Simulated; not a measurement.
# SiO2 (singlet): PBE, r2SCAN, B97M-V, PBE0, B3LYP, wB97M-V, B2PLYP over vertical spin and charge gaps and displaced geometries, cc-pVDZ, part 2 of 3

Gaussian basis; cc-pVDZ, all electrons in the functionals, frozen cores in the correlation of double hybrids and RPA.

### Step 18. PBE0, displaced geometry v2

File in.yaml:

```yaml
crystal:
  periodic: [false, false, false]
  atoms:
    - {symbol: Si, position_ang: [0.084376, 0.005225, -0.005002]}
    - {symbol: O, position_ang: [-0.080498, 0.013599, -1.499409]}
    - {symbol: O, position_ang: [-0.003878, -0.018825, 1.504411]}
basis:
  gaussian: {orbitals: cc-pVDZ}
hamiltonian: {xc: {name: PBE0}}
output: {orbitals: {seedname: orbitals}}
```

Run with:

```
dft run in.yaml --threads 1 --pin off --events-out ev --progress --plain --max-ram 2393MiB
```

Log (excerpt; [...] marks lines left out):

```text
Functional definition: PBE0
  name "PBE0"
  cite "Adamo & Barone, J. Chem. Phys. 110, 6158 (1999) doi:10.1063/1.478522"
  cite "Perdew, Burke & Ernzerhof, Phys. Rev. Lett. 77, 3865 (1996) doi:10.1103/PhysRevLett.77.3865"
  parent pbe
[...]
443 factors; integrals over basis functions are off by at most 3.9e-4 eV
[...]
mean field -11963.28027125 eV, -439.6424409659 hartree, gradient 7.6e-7 eV, S^2 0.000000; 0 other end points of the search recorded, 0 dependent functions left out
reference -11963.28028946 eV, -439.6424416349 hartree; 15, 15 occupied and 31, 31 virtual orbitals, 443 factors
Total energy: -11963.28028946 eV, -439.6424416349 hartree
```

It took 0.54 s on 1 thread of Arm Neoverse V2, shared host.

From charge 0, singlet: +0.8 kcal/mol.

The fields below are evaluated on a grid from the run's orbitals.

Frontier orbitals at PBE0/cc-pVDZ, with the share of their density that lies nearest to each atom:

```
orbital  energy (eV)                           lies on
 HOMO-1        -9.59            O2, O3 about 47 % each
   HOMO        -9.59            O2, O3 about 47 % each
   LUMO        -3.10  Si1 56 %; O2, O3 about 22 % each
```

ELF in a plane through or near 3 of the atoms.

Ten even steps from ' ' (0.00) to '@' (0.87):
```
                                                        
                                                        
                                                        
                    ..................                  
              ::::----==--::::--==----::::              
            ..----==++++==----==++++==----..            
          ::==******####**----++####******==::          
        ..--**%%%%%%%%##--....--##%%%%%%%%**--..        
        ::++%%@@@@%%%%++..++++::++%%@@@@@@%%++::        
        ::**@@@@==++%%====@@##++++%%--::@@@@**::        
        ::**@@@@::--%%==::@@%%--++%%::::@@@@**::        
        ..++%%@@@@@@@@##......::##@@%%%%@@%%++::        
        ..--**@@@@@@%%%%++..::==##%%@@@@@@**--..        
          ::==########**++----++**########==::          
            ::==========--::::--==========..            
            ..::--------::....::--------::..            
                                                        
                                                        
                                                        
                                                        
```
The map spans 8.2 Å across and 5.4 Å up, centred on the molecule. Atoms in the plane (x, y in Å): Si1 (0.0, 0.1), O2 (1.5, 0.0), O3 (-1.5, 0.0).

On the surface of density 0.002 e/bohr³ the electrostatic potential runs from -1.18 V near O2 to 2.99 V near Si1.

### Step 19. B3LYP, charge 0, singlet

File in.yaml:

```yaml
crystal:
  periodic: [false, false, false]
  atoms:
    - {symbol: Si, position_ang: [0.000000, 0.000000, 0.000000]}
    - {symbol: O, position_ang: [0.000000, 0.000000, -1.506000]}
    - {symbol: O, position_ang: [0.000000, 0.000000, 1.506000]}
basis:
  gaussian: {orbitals: cc-pVDZ}
hamiltonian: {xc: {name: B3LYP}}
```

The command is unchanged.

Log (excerpt; [...] marks lines left out):

```text
Functional definition: B3LYP
  name "B3LYP"
  cite "Stephens, Devlin, Chabalowski & Frisch, J. Phys. Chem. 98, 11623 (1994) doi:10.1021/j100096a001"
  cite "Becke, Phys. Rev. A 38, 3098 (1988) doi:10.1103/PhysRevA.38.3098"
  cite "Lee, Yang & Parr, Phys. Rev. B 37, 785 (1988) doi:10.1103/PhysRevB.37.785"
  cite "Vosko, Wilk & Nusair, Can. J. Phys. 58, 1200 (1980) doi:10.1139/p80-159"
[...]
443 factors; integrals over basis functions are off by at most 3.9e-4 eV
[...]
mean field -11971.48545765 eV, -439.9439760044 hartree, gradient 3.8e-5 eV, S^2 0.000000; 0 other end points of the search recorded, 0 dependent functions left out
reference -11971.48562294 eV, -439.9439820785 hartree; 15, 15 occupied and 31, 31 virtual orbitals, 443 factors
Total energy: -11971.48562294 eV, -439.9439820785 hartree
```

Run time: 0.57 s. Hardware: 1 thread of Arm Neoverse V2, shared host.

### Step 20. B3LYP, charge 0, triplet

Changes to in.yaml since step 19:

```diff
@@ -8,2 +8,3 @@
   gaussian: {orbitals: cc-pVDZ}
+magnetization: {spin_polarized: true, initial_magnetization: 2}
 hamiltonian: {xc: {name: B3LYP}}
```

Launched as before.

Log (excerpt; [...] marks lines left out):

```text
Functional definition: B3LYP
  name "B3LYP"
  cite "Stephens, Devlin, Chabalowski & Frisch, J. Phys. Chem. 98, 11623 (1994) doi:10.1021/j100096a001"
  cite "Becke, Phys. Rev. A 38, 3098 (1988) doi:10.1103/PhysRevA.38.3098"
  cite "Lee, Yang & Parr, Phys. Rev. B 37, 785 (1988) doi:10.1103/PhysRevB.37.785"
  cite "Vosko, Wilk & Nusair, Can. J. Phys. 58, 1200 (1980) doi:10.1139/p80-159"
[...]
443 factors; integrals over basis functions are off by at most 3.9e-4 eV
[...]
mean field -11967.53975999 eV, -439.7989742898 hartree, gradient 7.0e-6 eV, S^2 2.021262; 2 other end points of the search recorded, 0 dependent functions left out
reference -11967.53992099 eV, -439.7989802065 hartree; 16, 14 occupied and 30, 32 virtual orbitals, 443 factors
Total energy: -11967.53992099 eV, -439.7989802065 hartree
```

Wall time 1.3 s (1 thread of Arm Neoverse V2, shared host).

From the report: ⟨S²⟩ of the determinant 2.021 (pure triplet: 2.00).

From charge 0, singlet: +91.0 kcal/mol.

### Step 21. B3LYP, charge 1, doublet

Changes to in.yaml since step 20:

```diff
@@ -8,3 +8,4 @@
   gaussian: {orbitals: cc-pVDZ}
-magnetization: {spin_polarized: true, initial_magnetization: 2}
+total_charge: 1
+magnetization: {spin_polarized: true, initial_magnetization: 1}
 hamiltonian: {xc: {name: B3LYP}}
```

Launched as before.

Log (excerpt; [...] marks lines left out):

```text
Functional definition: B3LYP
  name "B3LYP"
  cite "Stephens, Devlin, Chabalowski & Frisch, J. Phys. Chem. 98, 11623 (1994) doi:10.1021/j100096a001"
  cite "Becke, Phys. Rev. A 38, 3098 (1988) doi:10.1103/PhysRevA.38.3098"
  cite "Lee, Yang & Parr, Phys. Rev. B 37, 785 (1988) doi:10.1103/PhysRevB.37.785"
  cite "Vosko, Wilk & Nusair, Can. J. Phys. 58, 1200 (1980) doi:10.1139/p80-159"
[...]
439 factors; integrals over basis functions are off by at most 3.9e-4 eV
[...]
mean field -11959.21499952 eV, -439.4930449855 hartree, gradient 2.8e-5 eV, S^2 0.788774; 3 other end points of the search recorded, 0 dependent functions left out
reference -11959.21515717 eV, -439.4930507787 hartree; 15, 14 occupied and 31, 32 virtual orbitals, 439 factors
Total energy: -11959.21515717 eV, -439.4930507787 hartree
```

It took 1.4 s on 1 thread of Arm Neoverse V2, shared host.

From the report: ⟨S²⟩ of the determinant 0.789 (pure doublet: 0.75).

From charge 0, singlet: +283.0 kcal/mol.

### Step 22. B3LYP, displaced geometry v1

File in.yaml:

```yaml
crystal:
  periodic: [false, false, false]
  atoms:
    - {symbol: Si, position_ang: [-0.015433, -0.009008, 0.021640]}
    - {symbol: O, position_ang: [-0.016266, -0.025151, -1.495513]}
    - {symbol: O, position_ang: [0.031698, 0.034159, 1.473873]}
basis:
  gaussian: {orbitals: cc-pVDZ}
hamiltonian: {xc: {name: B3LYP}}
```

Same command.

Log (excerpt; [...] marks lines left out):

```text
Functional definition: B3LYP
  name "B3LYP"
  cite "Stephens, Devlin, Chabalowski & Frisch, J. Phys. Chem. 98, 11623 (1994) doi:10.1021/j100096a001"
  cite "Becke, Phys. Rev. A 38, 3098 (1988) doi:10.1103/PhysRevA.38.3098"
  cite "Lee, Yang & Parr, Phys. Rev. B 37, 785 (1988) doi:10.1103/PhysRevB.37.785"
  cite "Vosko, Wilk & Nusair, Can. J. Phys. 58, 1200 (1980) doi:10.1139/p80-159"
[...]
443 factors; integrals over basis functions are off by at most 4.2e-4 eV
[...]
mean field -11971.30264552 eV, -439.9372577825 hartree, gradient 5.0e-5 eV, S^2 0.000000; 0 other end points of the search recorded, 0 dependent functions left out
reference -11971.30281061 eV, -439.9372638496 hartree; 15, 15 occupied and 31, 31 virtual orbitals, 443 factors
Total energy: -11971.30281061 eV, -439.9372638496 hartree
```

Run time: 0.57 s. Hardware: 1 thread of Arm Neoverse V2, shared host.

From charge 0, singlet: +4.2 kcal/mol.

### Step 23. B3LYP, displaced geometry v2

File in.yaml:

```yaml
crystal:
  periodic: [false, false, false]
  atoms:
    - {symbol: Si, position_ang: [0.084376, 0.005225, -0.005002]}
    - {symbol: O, position_ang: [-0.080498, 0.013599, -1.499409]}
    - {symbol: O, position_ang: [-0.003878, -0.018825, 1.504411]}
basis:
  gaussian: {orbitals: cc-pVDZ}
hamiltonian: {xc: {name: B3LYP}}
```

Same command.

Log (excerpt; [...] marks lines left out):

```text
Functional definition: B3LYP
  name "B3LYP"
  cite "Stephens, Devlin, Chabalowski & Frisch, J. Phys. Chem. 98, 11623 (1994) doi:10.1021/j100096a001"
  cite "Becke, Phys. Rev. A 38, 3098 (1988) doi:10.1103/PhysRevA.38.3098"
  cite "Lee, Yang & Parr, Phys. Rev. B 37, 785 (1988) doi:10.1103/PhysRevB.37.785"
  cite "Vosko, Wilk & Nusair, Can. J. Phys. 58, 1200 (1980) doi:10.1139/p80-159"
[...]
443 factors; integrals over basis functions are off by at most 3.9e-4 eV
[...]
mean field -11971.45162075 eV, -439.9427325210 hartree, gradient 2.5e-5 eV, S^2 0.000000; 0 other end points of the search recorded, 0 dependent functions left out
reference -11971.45178184 eV, -439.9427384413 hartree; 15, 15 occupied and 31, 31 virtual orbitals, 443 factors
Total energy: -11971.45178184 eV, -439.9427384413 hartree
```

It took 0.57 s on 1 thread of Arm Neoverse V2, shared host.

From charge 0, singlet: +0.8 kcal/mol.

### Step 24. wB97M-V, charge 0, singlet

File in.yaml:

```yaml
crystal:
  periodic: [false, false, false]
  atoms:
    - {symbol: Si, position_ang: [0.000000, 0.000000, 0.000000]}
    - {symbol: O, position_ang: [0.000000, 0.000000, -1.506000]}
    - {symbol: O, position_ang: [0.000000, 0.000000, 1.506000]}
basis:
  gaussian: {orbitals: cc-pVDZ}
hamiltonian: {xc: {name: wB97M-V}}
output: {orbitals: {seedname: orbitals}}
```

The command is unchanged.

Log (excerpt; [...] marks lines left out):

```text
Functional definition: wB97M-V
  name "wB97M-V"
  cite "Mardirossian & Head-Gordon, J. Chem. Phys. 144, 214110 (2016) doi:10.1063/1.4952647"
  cite "Becke, J. Chem. Phys. 107, 8554 (1997) doi:10.1063/1.475007"
  cite "Vydrov & Van Voorhis, J. Chem. Phys. 133, 244103 (2010) doi:10.1063/1.3521275"
  # Of w^i u^j: cxij and so on, Table III.
[...]
  gx(w, u) = 1 - cx + cx01*u + cx10*w
[...]
443 factors; integrals over basis functions are off by at most 3.9e-4 eV
113 factors; integrals over basis functions are off by at most 1.1e-5 eV
[...]
mean field -11969.68265733 eV, -439.8777243145 hartree, gradient 8.3e-6 eV, S^2 0.000000; 0 other end points of the search recorded, 0 dependent functions left out
reference -11969.68268690 eV, -439.8777254014 hartree; 15, 15 occupied and 31, 31 virtual orbitals, 443 factors
Total energy: -11969.68268690 eV, -439.8777254014 hartree
```

Run time: 2.4 s. Hardware: 1 thread of Arm Neoverse V2, shared host.

### Step 25. wB97M-V, charge 0, triplet

Changes to in.yaml since step 24:

```diff
@@ -8,2 +8,3 @@
   gaussian: {orbitals: cc-pVDZ}
+magnetization: {spin_polarized: true, initial_magnetization: 2}
 hamiltonian: {xc: {name: wB97M-V}}
```

Launched as before.

Log (excerpt; [...] marks lines left out):

```text
Functional definition: wB97M-V
  name "wB97M-V"
  cite "Mardirossian & Head-Gordon, J. Chem. Phys. 144, 214110 (2016) doi:10.1063/1.4952647"
  cite "Becke, J. Chem. Phys. 107, 8554 (1997) doi:10.1063/1.475007"
  cite "Vydrov & Van Voorhis, J. Chem. Phys. 133, 244103 (2010) doi:10.1063/1.3521275"
  # Of w^i u^j: cxij and so on, Table III.
[...]
  gx(w, u) = 1 - cx + cx01*u + cx10*w
[...]
443 factors; integrals over basis functions are off by at most 3.9e-4 eV
113 factors; integrals over basis functions are off by at most 1.1e-5 eV
[...]
mean field -11965.43985254 eV, -439.7218041142 hartree, gradient 1.9e-6 eV, S^2 2.037009; 3 other end points of the search recorded, 0 dependent functions left out
reference -11965.43988109 eV, -439.7218051635 hartree; 16, 14 occupied and 30, 32 virtual orbitals, 443 factors
Total energy: -11965.43988109 eV, -439.7218051635 hartree
```

It took 7.5 s on 1 thread of Arm Neoverse V2, shared host.

From the report: ⟨S²⟩ of the determinant 2.037 (pure triplet: 2.00).

From charge 0, singlet: +97.8 kcal/mol.

### Step 26. wB97M-V, charge 1, doublet

Changes to in.yaml since step 25:

```diff
@@ -8,3 +8,4 @@
   gaussian: {orbitals: cc-pVDZ}
-magnetization: {spin_polarized: true, initial_magnetization: 2}
+total_charge: 1
+magnetization: {spin_polarized: true, initial_magnetization: 1}
 hamiltonian: {xc: {name: wB97M-V}}
```

Launched as before.

Log (excerpt; [...] marks lines left out):

```text
Functional definition: wB97M-V
  name "wB97M-V"
  cite "Mardirossian & Head-Gordon, J. Chem. Phys. 144, 214110 (2016) doi:10.1063/1.4952647"
  cite "Becke, J. Chem. Phys. 107, 8554 (1997) doi:10.1063/1.475007"
  cite "Vydrov & Van Voorhis, J. Chem. Phys. 133, 244103 (2010) doi:10.1063/1.3521275"
  # Of w^i u^j: cxij and so on, Table III.
[...]
  gx(w, u) = 1 - cx + cx01*u + cx10*w
[...]
439 factors; integrals over basis functions are off by at most 3.9e-4 eV
113 factors; integrals over basis functions are off by at most 1.1e-5 eV
[...]
mean field -11957.20424095 eV, -439.4191509707 hartree, gradient 1.9e-6 eV, S^2 0.803386; 3 other end points of the search recorded, 0 dependent functions left out
reference -11957.20426966 eV, -439.4191520257 hartree; 15, 14 occupied and 31, 32 virtual orbitals, 439 factors
Total energy: -11957.20426966 eV, -439.4191520257 hartree
```

Wall time 7 s (1 thread of Arm Neoverse V2, shared host).

From the report: ⟨S²⟩ of the determinant 0.803 (pure doublet: 0.75).

From charge 0, singlet: +287.8 kcal/mol.

### Step 27. wB97M-V, displaced geometry v1

File in.yaml:

```yaml
crystal:
  periodic: [false, false, false]
  atoms:
    - {symbol: Si, position_ang: [-0.015433, -0.009008, 0.021640]}
    - {symbol: O, position_ang: [-0.016266, -0.025151, -1.495513]}
    - {symbol: O, position_ang: [0.031698, 0.034159, 1.473873]}
basis:
  gaussian: {orbitals: cc-pVDZ}
hamiltonian: {xc: {name: wB97M-V}}
output: {forces: true, orbitals: {seedname: orbitals}}
```

The command is unchanged.

Log (excerpt; [...] marks lines left out):

```text
Functional definition: wB97M-V
  name "wB97M-V"
  cite "Mardirossian & Head-Gordon, J. Chem. Phys. 144, 214110 (2016) doi:10.1063/1.4952647"
  cite "Becke, J. Chem. Phys. 107, 8554 (1997) doi:10.1063/1.475007"
  cite "Vydrov & Van Voorhis, J. Chem. Phys. 133, 244103 (2010) doi:10.1063/1.3521275"
  # Of w^i u^j: cxij and so on, Table III.
[...]
  gx(w, u) = 1 - cx + cx01*u + cx10*w
[...]
reference -11969.51320217 eV, -439.8714969524 hartree; 15, 15 occupied and 31, 31 virtual orbitals, 443 factors
Total energy: -11969.51320217 eV, -439.8714969524 hartree
Atom 0 at    -0.015433    -0.009008     0.021640 Å, force    -0.046871    -0.075101    -4.564127 eV/Å
Atom 1 at    -0.016266    -0.025151    -1.495513 Å, force    -0.064825    -0.048545    -0.947449 eV/Å
Atom 2 at     0.031698     0.034159     1.473873 Å, force     0.111696     0.123647     5.511576 eV/Å
Dipole moment:    -0.025229    -0.014741     0.033945 e Å
```

It took 2.8 s on 1 thread of Arm Neoverse V2, shared host.

From charge 0, singlet: +3.9 kcal/mol.

### Step 28. wB97M-V, displaced geometry v2

File in.yaml:

```yaml
crystal:
  periodic: [false, false, false]
  atoms:
    - {symbol: Si, position_ang: [0.084376, 0.005225, -0.005002]}
    - {symbol: O, position_ang: [-0.080498, 0.013599, -1.499409]}
    - {symbol: O, position_ang: [-0.003878, -0.018825, 1.504411]}
basis:
  gaussian: {orbitals: cc-pVDZ}
hamiltonian: {xc: {name: wB97M-V}}
output: {orbitals: {seedname: orbitals}}
```

Launched as before.

Log (excerpt; [...] marks lines left out):

```text
Functional definition: wB97M-V
  name "wB97M-V"
  cite "Mardirossian & Head-Gordon, J. Chem. Phys. 144, 214110 (2016) doi:10.1063/1.4952647"
  cite "Becke, J. Chem. Phys. 107, 8554 (1997) doi:10.1063/1.475007"
  cite "Vydrov & Van Voorhis, J. Chem. Phys. 133, 244103 (2010) doi:10.1063/1.3521275"
  # Of w^i u^j: cxij and so on, Table III.
[...]
  gx(w, u) = 1 - cx + cx01*u + cx10*w
[...]
443 factors; integrals over basis functions are off by at most 3.9e-4 eV
113 factors; integrals over basis functions are off by at most 1.2e-5 eV
[...]
mean field -11969.64512631 eV, -439.8763450751 hartree, gradient 1.9e-5 eV, S^2 0.000000; 0 other end points of the search recorded, 0 dependent functions left out
reference -11969.64515566 eV, -439.8763461535 hartree; 15, 15 occupied and 31, 31 virtual orbitals, 443 factors
Total energy: -11969.64515566 eV, -439.8763461535 hartree
```

It took 2.4 s on 1 thread of Arm Neoverse V2, shared host.

From charge 0, singlet: +0.9 kcal/mol.

### Step 29. B2PLYP, charge 0, singlet

File in.yaml:

```yaml
crystal:
  periodic: [false, false, false]
  atoms:
    - {symbol: Si, position_ang: [0.000000, 0.000000, 0.000000]}
    - {symbol: O, position_ang: [0.000000, 0.000000, -1.506000]}
    - {symbol: O, position_ang: [0.000000, 0.000000, 1.506000]}
basis:
  gaussian: {orbitals: cc-pVDZ}
hamiltonian: {xc: {name: B2PLYP}}
correlation: {electrons: outside_noble_gas}
```

Launched as before.

Log (excerpt; [...] marks lines left out):

```text
Functional definition: B2PLYP
  name "B2PLYP"
  cite "Grimme, J. Chem. Phys. 124, 034108 (2006) doi:10.1063/1.2148954"
  cite "Becke, Phys. Rev. A 38, 3098 (1988) doi:10.1103/PhysRevA.38.3098"
  cite "Lee, Yang & Parr, Phys. Rev. B 37, 785 (1988) doi:10.1103/PhysRevB.37.785"
[...]
443 factors; integrals over basis functions are off by at most 3.9e-4 eV
[...]
mean field -11960.18990577 eV, -439.5288721293 hartree, gradient 1.1e-6 eV, S^2 0.000000; 0 other end points of the search recorded, 0 dependent functions left out
7 core orbitals not correlated: weight in the atoms' cores, before any rotation towards them, 1.000 or more for the frozen orbitals, at most 0.000 for the correlated occupied ones
reference -11960.19001268 eV, -439.5288760582 hartree; 8, 8 occupied and 31, 31 virtual orbitals, 443 factors
second order -16.46164250 eV of doubles, -0.00000000 eV of singles
Total energy: -11964.63465616 eV, -439.6922136932 hartree
```

It took 0.84 s on 1 thread of Arm Neoverse V2, shared host.

### Step 30. B2PLYP, charge 0, triplet

Changes to in.yaml since step 29:

```diff
@@ -8,2 +8,3 @@
   gaussian: {orbitals: cc-pVDZ}
+magnetization: {spin_polarized: true, initial_magnetization: 2}
 hamiltonian: {xc: {name: B2PLYP}}
```

Launched as before.

Log (excerpt; [...] marks lines left out):

```text
Functional definition: B2PLYP
  name "B2PLYP"
  cite "Grimme, J. Chem. Phys. 124, 034108 (2006) doi:10.1063/1.2148954"
  cite "Becke, Phys. Rev. A 38, 3098 (1988) doi:10.1103/PhysRevA.38.3098"
  cite "Lee, Yang & Parr, Phys. Rev. B 37, 785 (1988) doi:10.1103/PhysRevB.37.785"
[...]
443 factors; integrals over basis functions are off by at most 3.9e-4 eV
[...]
mean field -11956.22645115 eV, -439.3832178584 hartree, gradient 2.2e-6 eV, S^2 2.080442; 6 other end points of the search recorded, 0 dependent functions left out
7 core orbitals not correlated: weight in the atoms' cores, before any rotation towards them, 1.000 or more for the frozen orbitals, at most 0.000 for the correlated occupied ones
reference -11956.22655356 eV, -439.3832216217 hartree; 9, 7 occupied and 30, 32 virtual orbitals, 443 factors
second order -15.19481905 eV of doubles, -0.00000000 eV of singles
Total energy: -11960.32915470 eV, -439.5339894329 hartree
```

Run time: 4.3 s. Hardware: 1 thread of Arm Neoverse V2, shared host.

From the report: ⟨S²⟩ of the determinant 2.080 (pure triplet: 2.00).

From charge 0, singlet: +99.3 kcal/mol.

### Step 31. B2PLYP, charge 1, doublet

Changes to in.yaml since step 30:

```diff
@@ -8,3 +8,4 @@
   gaussian: {orbitals: cc-pVDZ}
-magnetization: {spin_polarized: true, initial_magnetization: 2}
+total_charge: 1
+magnetization: {spin_polarized: true, initial_magnetization: 1}
 hamiltonian: {xc: {name: B2PLYP}}
```

Launched as before.

Log (excerpt; [...] marks lines left out):

```text
Functional definition: B2PLYP
  name "B2PLYP"
  cite "Grimme, J. Chem. Phys. 124, 034108 (2006) doi:10.1063/1.2148954"
  cite "Becke, Phys. Rev. A 38, 3098 (1988) doi:10.1103/PhysRevA.38.3098"
  cite "Lee, Yang & Parr, Phys. Rev. B 37, 785 (1988) doi:10.1103/PhysRevB.37.785"
[...]
439 factors; integrals over basis functions are off by at most 3.9e-4 eV
[...]
mean field -11948.19053490 eV, -439.0879033833 hartree, gradient 5.0e-6 eV, S^2 0.877035; 7 other end points of the search recorded, 0 dependent functions left out
7 core orbitals not correlated: weight in the atoms' cores, before any rotation towards them, 1.000 or more for the frozen orbitals, at most 0.000 for the correlated occupied ones
reference -11948.19063662 eV, -439.0879071212 hartree; 8, 7 occupied and 31, 32 virtual orbitals, 439 factors
second order -14.99360302 eV of doubles, -0.00000000 eV of singles
Total energy: -11952.23890943 eV, -439.2366784031 hartree
```

Run time: 3.5 s. Hardware: 1 thread of Arm Neoverse V2, shared host.

From the report: ⟨S²⟩ of the determinant 0.877 (pure doublet: 0.75).

From charge 0, singlet: +285.9 kcal/mol.

(Part 2 of 3 ends here.)
